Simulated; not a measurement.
# C4H10S2: one molecule under many settings, part 2 of 2

Gaussian basis; the settings change from run to run.

## 7. PBE0-DH/def2-mTZVP

Contents of in.yaml:

```yaml
crystal:
  periodic: [false, false, false]
  atoms:
    - {symbol: C, position_ang: [-1.107014, 2.417699, -0.945696]}
    - {symbol: C, position_ang: [-1.500120, 1.002466, -0.587449]}
    - {symbol: S, position_ang: [-0.465698, -0.272665, -1.363227]}
    - {symbol: S, position_ang: [1.363464, 0.028463, -0.537955]}
    - {symbol: C, position_ang: [1.309507, -0.950646, 0.990584]}
    - {symbol: C, position_ang: [1.192539, -2.440988, 0.764877]}
    - {symbol: H, position_ang: [-1.765156, 3.135582, -0.448288]}
    - {symbol: H, position_ang: [-0.082311, 2.622145, -0.629151]}
    - {symbol: H, position_ang: [-1.169497, 2.579747, -2.023362]}
    - {symbol: H, position_ang: [-1.495867, 0.842542, 0.492968]}
    - {symbol: H, position_ang: [-2.506990, 0.763112, -0.945037]}
    - {symbol: H, position_ang: [0.499203, -0.571499, 1.617137]}
    - {symbol: H, position_ang: [2.250032, -0.693098, 1.488636]}
    - {symbol: H, position_ang: [2.037741, -2.815886, 0.184718]}
    - {symbol: H, position_ang: [1.164873, -2.972151, 1.720397]}
    - {symbol: H, position_ang: [0.275286, -2.674843, 0.220848]}
basis:
  gaussian: {orbitals: def2-mTZVP}
hamiltonian: {xc: {name: PBE0-DH}}
output: {forces: true}
```

Command:

```sh
> dft run in.yaml --threads 2 --pin off --events-out ev --progress --plain --max-ram 22528MiB --backend cpu
```

What it wrote (excerpt; [...] marks lines left out):

```text
Functional definition: PBE0-DH
  name "PBE0-DH"
  cite "Brémond & Adamo, J. Chem. Phys. 135, 024106 (2011) doi:10.1063/1.3604569"
  cite "Perdew, Burke & Ernzerhof, Phys. Rev. Lett. 77, 3865 (1996) doi:10.1103/PhysRevLett.77.3865"
[...]
1452 factors; integrals over basis functions are off by at most 1.1e-3 eV
[...]
mean field -25965.79524461 eV, -954.2253749914 hartree, gradient 3.2e-6 eV, S^2 0.000000; 0 other end points of the search recorded, 0 dependent functions left out
14 core orbitals not correlated: weight in the atoms' cores, before any rotation towards them, 1.000 or more for the frozen orbitals, at most 0.000 for the correlated occupied ones
reference -25965.79527041 eV, -954.2253759396 hartree; 19, 19 occupied and 117, 117 virtual orbitals, 1452 factors
second order -27.73232360 eV of doubles, -0.00000000 eV of singles
[...]
Atom 6 at    -1.765156     3.135582    -0.448288 Å, force     0.080833    -0.089428    -0.060956 eV/Å
Atom 7 at    -0.082311     2.622145    -0.629151 Å, force    -0.138082    -0.012986    -0.042400 eV/Å
Atom 8 at    -1.169497     2.579747    -2.023362 Å, force     0.005464    -0.020143     0.136219 eV/Å
Atom 9 at    -1.495867     0.842542     0.492968 Å, force    -0.005846     0.072414    -0.131157 eV/Å
Atom 10 at    -2.506990     0.763112    -0.945037 Å, force     0.129310     0.069592     0.063615 eV/Å
Atom 11 at     0.499203    -0.571499     1.617137 Å, force     0.096813    -0.096614    -0.061757 eV/Å
Atom 12 at     2.250032    -0.693098     1.488636 Å, force    -0.138636    -0.067252    -0.044220 eV/Å
Atom 13 at     2.037741    -2.815886     0.184718 Å, force    -0.104856     0.047052     0.075208 eV/Å
Atom 14 at     1.164873    -2.972151     1.720397 Å, force     0.003292     0.066893    -0.117475 eV/Å
Atom 15 at     0.275286    -2.674843     0.220848 Å, force     0.121760     0.016833     0.076533 eV/Å
Dipole moment:    -0.195605     0.053216     0.414216 e Å
```

Wall time 13 s (2 threads of AMD EPYC 7R13, shared host).

Largest force 0.465 eV/Å, dipole 2.22 D.

## 8. wB97/pcseg-2

This run has charge -1, multiplicity 2, restricted open-shell orbitals, atoms shaken by 0.08 Å, a grid of angular degree 23.

Contents of in.yaml:

```yaml
crystal:
  periodic: [false, false, false]
  atoms:
    - {symbol: C, position_ang: [-1.014693, 2.433039, -0.947797]}
    - {symbol: C, position_ang: [-1.525164, 0.917316, -0.545150]}
    - {symbol: S, position_ang: [-0.451321, -0.269510, -1.331224]}
    - {symbol: S, position_ang: [1.398077, 0.127960, -0.548798]}
    - {symbol: C, position_ang: [1.448335, -0.960259, 0.950645]}
    - {symbol: C, position_ang: [1.137237, -2.378804, 0.738982]}
    - {symbol: H, position_ang: [-1.840209, 3.147024, -0.519949]}
    - {symbol: H, position_ang: [0.030426, 2.749687, -0.686140]}
    - {symbol: H, position_ang: [-1.145015, 2.451444, -2.159332]}
    - {symbol: H, position_ang: [-1.342519, 0.921922, 0.467820]}
    - {symbol: H, position_ang: [-2.501150, 0.736693, -0.802661]}
    - {symbol: H, position_ang: [0.498992, -0.372160, 1.648437]}
    - {symbol: H, position_ang: [2.212394, -0.712385, 1.436772]}
    - {symbol: H, position_ang: [1.975109, -2.819954, 0.273075]}
    - {symbol: H, position_ang: [1.100283, -3.127508, 1.605100]}
    - {symbol: H, position_ang: [0.332362, -2.671989, 0.213396]}
basis:
  gaussian: {orbitals: pcseg-2, final_grid: {core_spheres: 8, valence_spheres: 7, degree: 23}}
total_charge: -1
magnetization: {spin_polarized: false, initial_magnetization: 1}
hamiltonian: {xc: {name: wB97}}
output: {forces: true}
```

Command:

```sh
> dft run in.yaml --threads 2 --pin off --events-out ev --progress --plain --max-ram 22528MiB --backend cuda --devices 0, --max-vram 18GiB
```

What it wrote (excerpt; [...] marks lines left out):

```text
Functional definition: wB97
  name "wB97"
  cite "Chai & Head-Gordon, J. Chem. Phys. 128, 084106 (2008) doi:10.1063/1.2834918"
  cite "Becke, J. Chem. Phys. 107, 8554 (1997) doi:10.1063/1.475007"
[...]
  # The coefficients of nought are those of the uniform gas.
[...]
      + integral(e_c_pw_opposite_spin*poly(b97_u_opposite, 1, cos1, cos2, cos3, cos4))
1660 factors; their error is unknown
550 factors; integrals over basis functions are off by at most 2.2e-5 eV
[...]
mean field -25979.84433048 eV, -954.7416693741 hartree, gradient 2.1e-5 eV, S^2 0.750000; 4 other end points of the search recorded, 0 dependent functions left out
[...]
reference -25979.84431542 eV, -954.7416688208 hartree; 34, 33 occupied and 294, 295 virtual orbitals, 1660 factors
Total energy: -25979.84431542 eV, -954.7416688208 hartree
[...]
Atom 6 at    -1.840209     3.147024    -0.519949 Å, force     1.750302    -0.824318    -0.675190 eV/Å
Atom 7 at     0.030426     2.749687    -0.686140 Å, force    -1.105079    -0.738269     0.012833 eV/Å
Atom 8 at    -1.145015     2.451444    -2.159332 Å, force     0.508946     0.271317     2.880258 eV/Å
Atom 9 at    -1.342519     0.921922     0.467820 Å, force    -0.077751    -0.526459     2.692207 eV/Å
Atom 10 at    -2.501150     0.736693    -0.802661 Å, force    -2.462513    -0.050688    -0.563739 eV/Å
Atom 11 at     0.498992    -0.372160     1.648437 Å, force     2.501680    -2.001603    -1.583745 eV/Å
Atom 12 at     2.212394    -0.712385     1.436772 Å, force     6.682317     1.452871     3.961476 eV/Å
Atom 13 at     1.975109    -2.819954     0.273075 Å, force     1.241847    -0.461549    -1.305845 eV/Å
Atom 14 at     1.100283    -3.127508     1.605100 Å, force    -0.113956     1.646336    -0.045159 eV/Å
Atom 15 at     0.332362    -2.671989     0.213396 Å, force    -3.115825    -0.078735    -2.245413 eV/Å
Dipole moment:    -0.288086    -0.043742     0.512716 e Å
```

Wall time 6.5 s (1 × H100 (card shared with other runs) with 2 threads of AMD EPYC 7R13, shared host); peak host memory 0.97 GiB.

Largest force 10.885 eV/Å.

## 9. SVWN5/def2-mTZVP

Options: unrestricted orbitals.

Contents of in.yaml:

```yaml
crystal:
  periodic: [false, false, false]
  atoms:
    - {symbol: C, position_ang: [-1.107014, 2.417699, -0.945696]}
    - {symbol: C, position_ang: [-1.500120, 1.002466, -0.587449]}
    - {symbol: S, position_ang: [-0.465698, -0.272665, -1.363227]}
    - {symbol: S, position_ang: [1.363464, 0.028463, -0.537955]}
    - {symbol: C, position_ang: [1.309507, -0.950646, 0.990584]}
    - {symbol: C, position_ang: [1.192539, -2.440988, 0.764877]}
    - {symbol: H, position_ang: [-1.765156, 3.135582, -0.448288]}
    - {symbol: H, position_ang: [-0.082311, 2.622145, -0.629151]}
    - {symbol: H, position_ang: [-1.169497, 2.579747, -2.023362]}
    - {symbol: H, position_ang: [-1.495867, 0.842542, 0.492968]}
    - {symbol: H, position_ang: [-2.506990, 0.763112, -0.945037]}
    - {symbol: H, position_ang: [0.499203, -0.571499, 1.617137]}
    - {symbol: H, position_ang: [2.250032, -0.693098, 1.488636]}
    - {symbol: H, position_ang: [2.037741, -2.815886, 0.184718]}
    - {symbol: H, position_ang: [1.164873, -2.972151, 1.720397]}
    - {symbol: H, position_ang: [0.275286, -2.674843, 0.220848]}
basis:
  gaussian: {orbitals: def2-mTZVP}
magnetization: {spin_polarized: true, initial_magnetization: 0}
hamiltonian: {xc: {name: SVWN5}}
output: {forces: true}
```

Command:

```sh
> dft run in.yaml --threads 2 --pin off --events-out ev --progress --plain --max-ram 22528MiB --backend cpu
```

What it wrote (excerpt; [...] marks lines left out):

```text
Functional definition: SVWN5
  name "SVWN5"
  cite "Dirac, Proc. Camb. Phil. Soc. 26, 376 (1930) doi:10.1017/S0305004100016108"
  cite "Slater, Phys. Rev. 81, 385 (1951) doi:10.1103/PhysRev.81.385"
  cite "Vosko, Wilk & Nusair, Can. J. Phys. 58, 1200 (1980) doi:10.1139/p80-159"
[...]
1628 factors; their error is unknown
[...]
mean field -25868.68166085 eV, -950.6565166140 hartree, gradient 2.6e-5 eV, S^2 0.000000; 0 other end points of the search recorded, 0 dependent functions left out
[...]
reference -25868.68170937 eV, -950.6565183971 hartree; 33, 33 occupied and 117, 117 virtual orbitals, 1628 factors
Total energy: -25868.68170937 eV, -950.6565183971 hartree
Atom 0 at    -1.107014     2.417699    -0.945696 Å, force    -0.201801    -0.602923     0.143037 eV/Å
Atom 1 at    -1.500120     1.002466    -0.587449 Å, force     0.271362     0.478203    -0.218371 eV/Å
[...]
Atom 6 at    -1.765156     3.135582    -0.448288 Å, force    -0.164614     0.211044     0.135448 eV/Å
Atom 7 at    -0.082311     2.622145    -0.629151 Å, force     0.328627     0.046507     0.102373 eV/Å
Atom 8 at    -1.169497     2.579747    -2.023362 Å, force    -0.010976     0.047098    -0.308303 eV/Å
Atom 9 at    -1.495867     0.842542     0.492968 Å, force    -0.003930    -0.028167     0.346688 eV/Å
Atom 10 at    -2.506990     0.763112    -0.945037 Å, force    -0.300660    -0.056626    -0.082016 eV/Å
Atom 11 at     0.499203    -0.571499     1.617137 Å, force    -0.258656     0.100075     0.209197 eV/Å
Atom 12 at     2.250032    -0.693098     1.488636 Å, force     0.259998     0.067565     0.167730 eV/Å
Atom 13 at     2.037741    -2.815886     0.184718 Å, force     0.237762    -0.108884    -0.171152 eV/Å
Atom 14 at     1.164873    -2.972151     1.720397 Å, force    -0.018520    -0.160852     0.252352 eV/Å
Atom 15 at     0.275286    -2.674843     0.220848 Å, force    -0.293116    -0.056793    -0.177856 eV/Å
Dipole moment:    -0.191020     0.051964     0.404509 e Å
```

Run time: 3.1 s. Hardware: 2 threads of AMD EPYC 7R13, shared host.

Largest force 0.652 eV/Å, dipole 2.16 D, ⟨S²⟩ 0.000.

## 10. CAM-B3LYP/def2-mTZVPP

This run has unrestricted orbitals, D3(BJ) dispersion, relativity set to scalar.

in.yaml, as its differences from that of step 9:

```diff
@@ -20,5 +20,4 @@
 basis:
-  gaussian: {orbitals: def2-mTZVP}
+  gaussian: {orbitals: def2-mTZVPP}
 magnetization: {spin_polarized: true, initial_magnetization: 0}
-hamiltonian: {xc: {name: SVWN5}}
-output: {forces: true}
+hamiltonian: {xc: {name: CAM-B3LYP}, dispersion: d3bj, pseudopotentials: {relativity: scalar}}
```

The command is unchanged.

What it wrote (excerpt; [...] marks lines left out):

```text
Functional definition: CAM-B3LYP
  name "CAM-B3LYP"
  cite "Yanai, Tew & Handy, Chem. Phys. Lett. 393, 51 (2004) doi:10.1016/j.cplett.2004.06.011"
  cite "Iikura, Tsuneda, Yanai & Hirao, J. Chem. Phys. 115, 3540 (2001) doi:10.1063/1.1383587"
  cite "Becke, Phys. Rev. A 38, 3098 (1988) doi:10.1103/PhysRevA.38.3098"
  cite "Lee, Yang & Parr, Phys. Rev. B 37, 785 (1988) doi:10.1103/PhysRevB.37.785"
  cite "Vosko, Wilk & Nusair, Can. J. Phys. 58, 1200 (1980) doi:10.1139/p80-159"
[...]
  # Exact exchange under (alpha + beta erf(omega r))/r, Becke's under what is left of 1/r.
[...]
1818 factors; their error is unknown
498 factors; integrals over basis functions are off by at most 1.0e-5 eV
[...]
mean field -26036.06082395 eV, -956.8075874042 hartree, gradient 2.3e-5 eV, S^2 0.000000; 0 other end points of the search recorded, 0 dependent functions left out
reference -26036.06097025 eV, -956.8075927806 hartree; 33, 33 occupied and 147, 147 virtual orbitals, 1818 factors
Total energy: -26036.40272810 eV, -956.8201521502 hartree
Relativity: scalar
```

It took 11 s on 2 threads of AMD EPYC 7R13, shared host; peak memory 0.96 GiB.

⟨S²⟩ 0.000.

## 11. The runs in one table

```csv
level,charge,multiplicity,geometry,functions,energy (eV),time
wB97X-V/6-31++G**,0,1,relaxed,182,-25977.442,12 s
HSE06/def2-mTZVPP,0,1,relaxed,180,-25970.649,4.5 s
BLYP/def2-TZVPD,0,1,relaxed,330,-25982.856,4 s
PBE0-DH/def2-SVP,0,1,shaken,142,-25951.095,9 s
BLYP/def2-TZVP,0,1,relaxed,258,-25981.908,5.5 s
PBE0-DH/def2-mTZVP,0,1,relaxed,150,-25969.262,13 s
wB97/pcseg-2,-1,2,shaken,328,-25979.844,6.5 s
SVWN5/def2-mTZVP,0,1,relaxed,150,-25868.682,3.1 s
CAM-B3LYP/def2-mTZVPP,0,1,relaxed,180,-26036.403,11 s
```

## 12. Outcome

The summary covers parts 1 to 2.

| quantity | value |
| --- | --- |
| runs | 9 |
| quickest | SVWN5/def2-mTZVP, 3.1 s |
| slowest | PBE0-DH/def2-mTZVP, 13 s |
| spread of total energies, same state and geometry | 167.7 eV |
| dipole, same state and geometry | 1.94 to 2.22 D |

What this shows: Run time spans a factor of 4, from SVWN5/def2-mTZVP to PBE0-DH/def2-mTZVP. The jobs differ in tasks and options as well as level. The totals spread over 168 eV; they can't be compared across methods or bases. Some of these runs are scalar-relativistic and others not, which shifts the totals of all-electron atoms past neon by eV; core potentials, where a basis has them, take the core out of the total altogether. At the PBE0-D4/def2-TZVP geometry and in the same state, runs without warnings or point charges leave forces up to 0.92 eV/Å (BLYP/def2-TZVP). At that geometry and state the dipole changes by 14 % between the lowest and highest value.
